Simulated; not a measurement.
Cu$_{3}$Au, first-principles data

Cu₃Au (Cu3Au type, Pm-3m), a = b = c = 3.6716 Å, α = β = γ = 90.00°.

Space group Pm-3m (No. 221), Cu3Au type; conventional cell a = 3.672 Å, b = 3.672 Å, c = 3.672 Å, α = 90.00°, β = 90.00°, γ = 90.00°.

Method: LDA (plane waves, PAW). The cell and atoms are relaxed at this level. Other levels are named where they apply.

Cell and energy:

```json
{
 "volume_per_atom": "12.37 Å³",
 "density": "13.00 g/cm³",
 "Formation energy from the elements (no fitted shifts)": "-0.041 eV/atom"
}
```

Electronic structure:

```json
{
 "electronic_character": "metallic (no gap)",
 "Density of states at the Fermi level": "0.25 states/eV per atom (mean over ±0.08 eV)"
}
```

Mechanics:

```json
{
 "Bulk modulus (Birch–Murnaghan fit)": "191 GPa",
 "Pressure derivative B′": "5.2",
 "Elastic constants (relaxed ions, GPa)": "C11 = 239, C12 = 167, C44 = 85.1",
 "mechanical_stability": "stable (all eigenvalues of C positive)",
 "hill_bulk_and_shear_moduli": "191 and 60.4 GPa",
 "Young's modulus": "164 GPa",
 "Poisson's ratio": "0.36",
 "debye_temperature_from_the_elastic_constants": "312 K"
}
```

Phonons:

```json
{
  "highest_zone_centre_frequency": "233 cm⁻¹",
  "zone_centre_stability": "no imaginary mode at Γ"
}
```

Measured values beside these (the calculation is for a static lattice, so differences also hold thermal and zero-point effects unless the basis says static lattice):

| quantity | measured | LDA | basis and source |
|---|---|---|---|
| a (Å) | 3.750 | 3.672 | temperature not stated; as given in Niraj K. Nepal, Santosh Adhikari, Jefferson E. Bates et al., Physical review. B. (2019), arXiv:1905.09348 |
| ΔH_f (eV/atom) | -0.07 | -0.04 | room temperature; 320 K; as given in Niraj K. Nepal, Santosh Adhikari, Jefferson E. Bates et al., Physical review. B. (2019), arXiv:1905.09348 |

The LDA relaxation kept the symmetry of its start. No spin polarisation was allowed. As this level gives no gap, shear constants depend on the k-mesh and smearing (Fermi–Dirac, 0.1 eV here). As this level gives no gap, phonon frequencies hold no LO–TO term and depend on the k-mesh and smearing (Fermi–Dirac, 0.1 eV here). The references are the lowest solids computed at this level, not always the standard phases. Spin–orbit coupling is left out wherever it is not named.

Potentials: the later of the program's two PAW sets.
